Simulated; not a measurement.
# CHSi2 (doublet): one geometry, many settings at a displaced geometry (v1)

Aim: run CHSi2 (doublet) at one geometry under a spread of methods and options, and see what each costs and gives.

Method: the settings change from run to run; program: unnamed code, Gaussian basis.

21 further runs of the same task are left out: 7 that didn't finish, 14 set aside as unsound or not needed.

### 1 The geometry

The geometry is a PBE0/def2-TZVP stationary point (not a proven minimum) with its atoms shifted at random (size 0.040 Å).

4 atoms, charge 0, spin multiplicity 2.

Atoms are counted from 1 here; the program's logs count them from 0.

Bond lengths: C1–Si2 1.753 Å, C1–Si3 1.842 Å, C1–H4 1.107 Å, Si2–Si3 2.471 Å. Angles: Si2–C1–Si3 86.8°, Si2–C1–H4 137.9°, Si3–C1–H4 135.3°, C1–Si2–Si3 48.1°, C1–Si3–Si2 45.1°.

### 2 HF/cc-pVDZ

Contents of in.yaml:

```yaml
crystal:
  periodic: [false, false, false]
  atoms:
    - {symbol: C, position_ang: [-0.017983, -1.043988, 0.026701]}
    - {symbol: Si, position_ang: [-0.018816, 0.232137, 1.229255]}
    - {symbol: Si, position_ang: [0.029148, 0.291447, -1.240772]}
    - {symbol: H, position_ang: [-0.073629, -2.149015, 0.002737]}
basis:
  gaussian: {orbitals: cc-pVDZ}
magnetization: {spin_polarized: false, initial_magnetization: 1}
hamiltonian: {xc: hf}
output: {forces: true, orbitals: {seedname: orbitals}}
```

Run with:

```console
$ dft run in.yaml --threads 1 --pin off --events-out ev --progress --plain --max-ram 2393MiB
```

What it wrote:

```text
Functional definition: HF
  name "HF"
  cite "Fock, Z. Phys. 61, 126 (1930) doi:10.1007/BF01340294"
  parent pbe
  exchange = exact_x
  correlation = 0
547 factors; integrals over basis functions are off by at most 8.2e-4 eV
mean field evaluation 1: about -16765.3271 eV, gradient 2.9e1 eV
mean field evaluation 2: about -16765.3325 eV, gradient 2.9e1 eV
mean field evaluation 4: about -16767.8220 eV, gradient 2.7e0 eV
mean field evaluation 8: about -16767.8738 eV, gradient 2.3e-3 eV
mean field evaluation 16: about -16766.2967 eV, gradient 2.4e0 eV
mean field -16767.87382164 eV, -616.2079972723 hartree, gradient 2.5e-5 eV, S^2 0.750000; 0 other end points of the search recorded, 0 dependent functions left out
the calculation of the forces begins
reference -16767.87382164 eV, -616.2079972723 hartree; 18, 17 occupied and 37, 38 virtual orbitals, 547 factors
Total energy: -16767.87382164 eV, -616.2079972723 hartree
Atom 0 at    -0.017983    -1.043988     0.026701 Å, force    -0.097881    -0.006211    -0.788337 eV/Å
Atom 1 at    -0.018816     0.232137     1.229255 Å, force     0.017681     0.129130     0.379042 eV/Å
Atom 2 at     0.029148     0.291447    -1.240772 Å, force    -0.009330    -0.929806     0.525733 eV/Å
Atom 3 at    -0.073629    -2.149015     0.002737 Å, force     0.089531     0.806888    -0.116437 eV/Å
Dipole moment:    -0.013229    -0.165944    -0.007262 e Å
```

Wall time 2.7 s (1 thread of Intel Xeon at 2.50GHz, shared host).

### 3 BCCD(T) on ROHF/def2-SVP

Changes to in.yaml since step 2:

```diff
@@ -8,5 +8,4 @@
 basis:
-  gaussian: {orbitals: cc-pVDZ}
+  gaussian: {orbitals: def2-SVP}
 magnetization: {spin_polarized: false, initial_magnetization: 1}
-hamiltonian: {xc: hf}
-output: {forces: true, orbitals: {seedname: orbitals}}
+correlation: {method: bccd_t, electrons: outside_noble_gas}
```

The command is unchanged.

What it wrote:

```text
Functional definition: HF
  name "HF"
  cite "Fock, Z. Phys. 61, 126 (1930) doi:10.1007/BF01340294"
  parent pbe
  exchange = exact_x
  correlation = 0
531 factors; integrals over basis functions are off by at most 8.7e-4 eV
mean field evaluation 1: about -16759.3792 eV, gradient 2.8e1 eV
mean field evaluation 2: about -16759.3797 eV, gradient 2.8e1 eV
mean field evaluation 4: about -16761.8579 eV, gradient 2.6e0 eV
mean field evaluation 8: about -16761.9058 eV, gradient 2.0e-3 eV
mean field evaluation 16: about -16761.9046 eV, gradient 2.0e-1 eV
mean field evaluation 32: about -16760.1116 eV, gradient 7.8e-2 eV
mean field evaluation 64: about -16760.1502 eV, gradient 3.1e-3 eV
mean field evaluation 96: about -16758.4146 eV, gradient 1.7e0 eV
mean field evaluation 128: about -16760.1501 eV, gradient 3.2e-2 eV
mean field -16761.90580487 eV, -615.9886767012 hartree, gradient 1.7e-6 eV, S^2 0.750000; 5 other end points of the search recorded, 0 dependent functions left out
mean field evaluation 160: about -16760.1704 eV, gradient 7.2e-1 eV
determinant -16761.90580487 eV, -615.9886767012 hartree, with singles and doubles -16770.44984324 eV, -616.3026643200 hartree
determinant -16760.15018608 eV, -615.9241589005 hartree, with singles and doubles -16769.05711617 eV, -616.2514825440 hartree
determinant -16760.11085281 eV, -615.9227134297 hartree, with singles and doubles -16768.24489681 eV, -616.2216340333 hartree
determinant -16759.50608051 eV, -615.9004884573 hartree, with singles and doubles -16768.14819706 eV, -616.2180803830 hartree
11 core orbitals not correlated: weight in the atoms' cores, before any rotation towards them, 1.000 or more for the frozen orbitals, at most 0.000 for the correlated occupied ones
reference -16761.90580487 eV, -615.9886767012 hartree; 7, 6 occupied and 37, 38 virtual orbitals, 531 factors
second order -7.67987648 eV of doubles, -0.06303739 eV of singles
cycle   1  -8.52540958 eV  change    1.9e-2 eV  update   6.7e-3
cycle   2  -8.52928402 eV  change   -3.9e-3 eV  update   2.7e-3
cycle   3  -8.52634915 eV  change    2.9e-3 eV  update   1.9e-3
cycle   4  -8.52595020 eV  change    4.0e-4 eV  update   1.1e-3
cycle   5  -8.52648705 eV  change   -5.4e-4 eV  update   6.8e-4
cycle   6  -8.52660956 eV  change   -1.2e-4 eV  update   4.3e-4
cycle   7  -8.52654775 eV  change    6.2e-5 eV  update   2.6e-4
cycle   8  -8.52647557 eV  change    7.2e-5 eV  update   1.6e-4
cycle   9  -8.52650144 eV  change   -2.6e-5 eV  update   8.8e-5
cycle  10  -8.52649780 eV  change    3.6e-6 eV  update   3.6e-5
cycle  11  -8.52650432 eV  change   -6.5e-6 eV  update   1.4e-5
perturbative correction -0.47372743 eV, -0.0174091620 hartree
Total energy: -16770.90603662 eV, -616.3194291175 hartree
```

Wall time 19 s (1 thread of Intel Xeon at 2.50GHz, shared host).

From the report: correlation -9.0002 eV; largest double amplitude 0.09.

### 4 HF/cc-pVDZ

Changes to in.yaml since step 3:

```diff
@@ -8,4 +8,6 @@
 basis:
-  gaussian: {orbitals: def2-SVP}
+  gaussian: {orbitals: cc-pVDZ}
 magnetization: {spin_polarized: false, initial_magnetization: 1}
-correlation: {method: bccd_t, electrons: outside_noble_gas}
+hamiltonian: {xc: hf}
+accuracy: high
+output: {forces: true, orbitals: {seedname: orbitals}}
```

Launched as before.

What it wrote:

```text
Functional definition: HF
  name "HF"
  cite "Fock, Z. Phys. 61, 126 (1930) doi:10.1007/BF01340294"
  parent pbe
  exchange = exact_x
  correlation = 0
1201 factors; integrals over basis functions are off by at most 3.0e-9 eV
mean field evaluation 1: about -16765.2935 eV, gradient 2.9e1 eV
mean field evaluation 2: about -16765.3405 eV, gradient 2.9e1 eV
mean field evaluation 4: about -16767.8199 eV, gradient 2.7e0 eV
mean field evaluation 8: about -16767.8728 eV, gradient 2.1e-1 eV
mean field evaluation 16: about -16767.8739 eV, gradient 1.7e-8 eV
mean field evaluation 32: about -16766.0706 eV, gradient 7.0e-1 eV
mean field -16767.87388851 eV, -616.2079997294 hartree, gradient 2.6e-8 eV, S^2 0.750000; 0 other end points of the search recorded, 0 dependent functions left out
the calculation of the forces begins
reference -16767.87388851 eV, -616.2079997294 hartree; 18, 17 occupied and 37, 38 virtual orbitals, 1201 factors
Total energy: -16767.87388851 eV, -616.2079997294 hartree
Atom 0 at    -0.017983    -1.043988     0.026701 Å, force    -0.097880    -0.006117    -0.788327 eV/Å
Atom 1 at    -0.018816     0.232137     1.229255 Å, force     0.017681     0.129077     0.378979 eV/Å
Atom 2 at     0.029148     0.291447    -1.240772 Å, force    -0.009332    -0.929847     0.525785 eV/Å
Atom 3 at    -0.073629    -2.149015     0.002737 Å, force     0.089531     0.806886    -0.116437 eV/Å
Dipole moment:    -0.013229    -0.165944    -0.007262 e Å
```

Run time: 6.5 s. Hardware: 1 thread of Intel Xeon at 2.50GHz, shared host.

### 5 BCCD on ROHF/cc-pVDZ

Changes to in.yaml since step 4:

```diff
@@ -10,4 +10,3 @@
 magnetization: {spin_polarized: false, initial_magnetization: 1}
-hamiltonian: {xc: hf}
-accuracy: high
-output: {forces: true, orbitals: {seedname: orbitals}}
+correlation: {method: bccd, electrons: outside_noble_gas}
+output: {forces: true}
```

Launched as before.

What it wrote:

```text
Functional definition: HF
  name "HF"
  cite "Fock, Z. Phys. 61, 126 (1930) doi:10.1007/BF01340294"
  parent pbe
  exchange = exact_x
  correlation = 0
547 factors; integrals over basis functions are off by at most 8.2e-4 eV
mean field evaluation 1: about -16765.3271 eV, gradient 2.9e1 eV
mean field evaluation 2: about -16765.3325 eV, gradient 2.9e1 eV
mean field evaluation 4: about -16767.8220 eV, gradient 2.7e0 eV
mean field evaluation 8: about -16767.8738 eV, gradient 2.3e-3 eV
mean field evaluation 16: about -16767.8665 eV, gradient 2.1e-1 eV
mean field evaluation 32: about -16766.0763 eV, gradient 2.6e-1 eV
mean field evaluation 64: about -16766.1348 eV, gradient 2.8e-3 eV
mean field evaluation 96: about -16764.3067 eV, gradient 1.1e0 eV
mean field evaluation 128: about -16766.1347 eV, gradient 7.3e-2 eV
mean field -16767.87382164 eV, -616.2079972723 hartree, gradient 3.8e-6 eV, S^2 0.750000; 5 other end points of the search recorded, 0 dependent functions left out
mean field evaluation 160: about -16767.9964 eV, gradient 7.2e-1 eV
determinant -16767.87382164 eV, -616.2079972723 hartree, with singles and doubles -16776.52554724 eV, -616.5259423237 hartree
determinant -16766.13482775 eV, -616.1440904255 hartree, with singles and doubles -16775.14077033 eV, -616.4750527108 hartree
determinant -16766.07550837 eV, -616.1419104786 hartree, with singles and doubles -16774.32146181 eV, -616.4449436781 hartree
determinant -16765.46932149 eV, -616.1196335215 hartree, with singles and doubles -16774.22857207 eV, -616.4415300430 hartree
11 core orbitals not correlated: weight in the atoms' cores, before any rotation towards them, 1.000 or more for the frozen orbitals, at most 0.000 for the correlated occupied ones
reference -16767.87382164 eV, -616.2079972723 hartree; 7, 6 occupied and 37, 38 virtual orbitals, 547 factors
second order -7.77812337 eV of doubles, -0.06517307 eV of singles
cycle   1  -8.63492005 eV  change    1.7e-2 eV  update   6.3e-3
cycle   2  -8.63929143 eV  change   -4.4e-3 eV  update   2.8e-3
cycle   3  -8.63653985 eV  change    2.8e-3 eV  update   1.9e-3
cycle   4  -8.63583392 eV  change    7.1e-4 eV  update   1.1e-3
cycle   5  -8.63647121 eV  change   -6.4e-4 eV  update   6.8e-4
cycle   6  -8.63659056 eV  change   -1.2e-4 eV  update   4.3e-4
cycle   7  -8.63651498 eV  change    7.6e-5 eV  update   2.6e-4
cycle   8  -8.63645176 eV  change    6.3e-5 eV  update   1.6e-4
cycle   9  -8.63647506 eV  change   -2.3e-5 eV  update   9.0e-5
cycle  10  -8.63647097 eV  change    4.1e-6 eV  update   3.8e-5
cycle  11  -8.63647752 eV  change   -6.5e-6 eV  update   1.4e-5
cycle  12  -8.63647408 eV  change    3.4e-6 eV  update   7.0e-6
cycle  13  -8.63647454 eV  change   -4.5e-7 eV  update   3.4e-6
cycle  14  -8.63647498 eV  change   -4.4e-7 eV  update   1.7e-6
cycle  15  -8.63647507 eV  change   -8.8e-8 eV  update   8.9e-7
the calculation of the forces begins
Total energy: -16776.51029671 eV, -616.5253818769 hartree
Atom 0 at    -0.017983    -1.043988     0.026701 Å, force    -0.080929    -0.431361    -0.773537 eV/Å
Atom 1 at    -0.018816     0.232137     1.229255 Å, force     0.018624     0.611255     0.681842 eV/Å
Atom 2 at     0.029148     0.291447    -1.240772 Å, force     0.002192    -0.479035     0.232035 eV/Å
Atom 3 at    -0.073629    -2.149015     0.002737 Å, force     0.060113     0.299140    -0.140340 eV/Å
Dipole moment:    -0.011979    -0.158330    -0.008781 e Å
```

Run time: 29 s. Hardware: 1 thread of Intel Xeon at 2.50GHz, shared host.

From the report: correlation -8.6365 eV; largest double amplitude 0.09.

### 6 CISD/def2-SVPD

Changes to in.yaml since step 5:

```diff
@@ -8,5 +8,4 @@
 basis:
-  gaussian: {orbitals: cc-pVDZ}
+  gaussian: {orbitals: def2-SVPD}
 magnetization: {spin_polarized: false, initial_magnetization: 1}
-correlation: {method: bccd, electrons: outside_noble_gas}
-output: {forces: true}
+correlation: {active_space: {ras: {orbitals: [6, 1, 58], electrons: 13, max_holes: 2, max_particles: 2}, fixed_orbitals: true}}
```

The command is unchanged.

What it wrote:

```text
Functional definition: HF
  name "HF"
  cite "Fock, Z. Phys. 61, 126 (1930) doi:10.1007/BF01340294"
  parent pbe
  exchange = exact_x
  correlation = 0
742 factors; integrals over basis functions are off by at most 1.3e-3 eV
mean field evaluation 1: about -16759.4656 eV, gradient 2.9e1 eV
mean field evaluation 2: about -16759.4685 eV, gradient 2.9e1 eV
mean field evaluation 4: about -16761.9906 eV, gradient 2.7e0 eV
mean field evaluation 8: about -16762.0456 eV, gradient 2.2e-1 eV
mean field evaluation 16: about -16758.7288 eV, gradient 2.0e1 eV
mean field -16762.04683898 eV, -615.9938596093 hartree, gradient 2.5e-6 eV, S^2 0.750000; 2 other end points of the search recorded, 0 dependent functions left out
reference -16762.04683898 eV, -615.9938596093 hartree; 18, 17 occupied and 58, 59 virtual orbitals, 742 factors
state -16769.87809683 eV, -616.2816530270 hartree
Total energy: -16769.87809683 eV, -616.2816530270 hartree
```

Run time: 83 s. Hardware: 1 thread of Intel Xeon at 2.50GHz, shared host; peak memory 0.31 GiB.

From the report: 314,831 determinants.

### 7 All runs side by side

Where basis and cores are those of an earlier UCCSDT(Q)/cc-pVDZ run (-16777.0529 eV), and the state is the same kind, the miss against it is given.

```tsv
level	correlated	functions	energy (eV)	from UCCSDT(Q) (meV)	time
HF/cc-pVDZ		55	-16767.8738	9179.1	2.7 s
BCCD(T) on ROHF/def2-SVP	outside noble gas	55	-16770.9060		19 s
HF/cc-pVDZ		55	-16767.8739	9179.1	6.5 s
BCCD on ROHF/cc-pVDZ	outside noble gas	55	-16776.5103	542.6	29 s
CISD/def2-SVPD	outside noble gas	76	-16769.8781		83 s
```

### 8 Summary of results

```
quantity                 value
    runs                     5
quickest     HF/cc-pVDZ, 2.7 s
 slowest  CISD/def2-SVPD, 83 s
```

In words: Total energies in different bases, with other cores or another treatment of relativity can't be set against each other. CISD/def2-SVPD took 30 times as long as HF/cc-pVDZ; the jobs differ in more than the method. Hartree-Fock, CASSCF and CASCI lack dynamic correlation by design.
